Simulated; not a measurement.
For rock-salt YN, LDA (plane waves, PAW) gives:

| Quantity | Value |
|---|---|
| lattice parameter a | 4.820 Å |
| bulk modulus | 182 GPa |
| cohesive energy | 7.43 eV/atom |
| band gap at the measured cell | 0.09 eV |

Question: What does r²SCAN (plane waves, PAW) give for the same quantities?

Answer: 
- lattice constant a: 4.896 Å (increases by 1.6 %)
- bulk modulus: 170 GPa (drops by 6.6 %)
- cohesive energy: 6.41 eV/atom (shrinks by 1.02 eV/atom)
- band gap at the measured cell: 0.56 eV (increases by 0.47 eV)

For comparison: lattice constant a 4.877 Å (measured, temperature not stated, not corrected to a static lattice; as tabulated in Soto et al. (2007), arXiv:cond-mat/0703568).

Changes are worked out from the printed values. The cohesive energies refer to different states of the free Y atom: one unpaired electron under LDA (as in the real atom's doublet ground state), three under r²SCAN. Their difference therefore isn't purely an effect of the functional on one and the same atomic state.

Unless a cell is named, each level is at its own relaxed cell (LDA 14.00, r²SCAN 14.67 Å³/atom).

Spin–orbit coupling is included only where a level's name says +SOC; with heavier elements it mostly lowers gaps and can invert bands. Density-functional gaps are differences of (generalised) Kohn–Sham levels.

The program's density-functional and Hartree–Fock values are scalar-relativistic unless marked +SOC, with PAW data made under PBE.
